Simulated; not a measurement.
**How well does each level of theory give the bulk modulus of rock-salt SrTe?**

Reference value: 39.5 GPa (measured, temperature not stated, no zero-point or thermal correction; as tabulated in Roshan et al. (2021), arXiv:2110.13857).

| level (code) | value (GPa) | cell (Å³/atom) | difference (%) |
|---|---|---|---|
| LDA | 39.3 | 34.74 | -0.5 |
| PBE | 32.4 | 37.91 | -18.0 |
| PBE+SOC | 32.3 | 37.91 | -18.2 |
| PBEsol | 35.7 | 36.05 | -9.6 |
| PBEsol+SOC | 35.6 | 36.05 | -9.9 |
| r²SCAN | 34.9 | 37.69 | -11.6 |
| r²SCAN+SOC | 34.8 | 37.69 | -11.9 |
| HSE06 | 34.3 | 37.51 | -13.2 |
| PBE0 | 34.5 | 37.50 | -12.7 |
| Hartree–Fock | 30.1 | 41.84 | -24 |

The reference's temperature isn't stated, so close values are not ranked against it. Off by more than 20 %, or 28 % on the side where a correction would as a rule narrow the miss (bounds picked here): Hartree–Fock (-24 %).

The reference isn't brought to a static lattice, while the calculations are for one, so the differences are not the levels' errors alone. A static lattice is as a rule stiffer than a warm one, by over a tenth in soft solids.  Hartree–Fock: the cell is over a tenth larger than the published one (the phase is the same rock salt; Hartree–Fock leaves out electron correlation, which draws the ions closer together). Each level is taken at its own relaxed cell. Cutoffs and k meshes differ between the levels. The program's density-functional and Hartree–Fock values are scalar-relativistic unless marked +SOC, with PAW data made under PBE.

Differences are worked out from the printed values.

The program is an electronic-structure code.
